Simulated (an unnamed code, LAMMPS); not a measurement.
# Ladder of methods for the elastic constant C11 of fcc Rh

Reference value: 413 GPa (measured, temperature not stated, not corrected to a static lattice; as tabulated in Mehl and Papaconstantopoulos (1996), arXiv:mtrl-th/9602003).

Put these levels in order of the elastic constant C11 that they give for fcc Rh, smallest first: LDA (unnamed code), MEAM library.meam-Rh (LAMMPS), PBEsol (unnamed code).

MEAM library.meam-Rh (423 GPa), PBEsol (471 GPa), LDA (502 GPa)

Unless a cell is named, each level is at its own relaxed cell (MEAM library.meam-Rh 13.72, LDA 13.22, PBEsol 13.50 Å³/atom).

Differences against the reference: MEAM library.meam-Rh +2.4 %, LDA +22 %, PBEsol +14.0 %.

The measured value isn't corrected to a static lattice, so vibrations enter the comparison. A static lattice is as a rule stiffer than a warm one, by over a tenth in soft solids.  Each level is taken at its own relaxed cell. The unnamed code's density-functional and Hartree–Fock values are scalar-relativistic unless marked +SOC, with PAW data made under PBE.

Empirical potentials (MEAM library.meam-Rh) are fitted to chosen data, which need not cover the solid at hand: agreement can be built in, and what lay outside the fit can be far off.

Differences are worked out from the printed values.
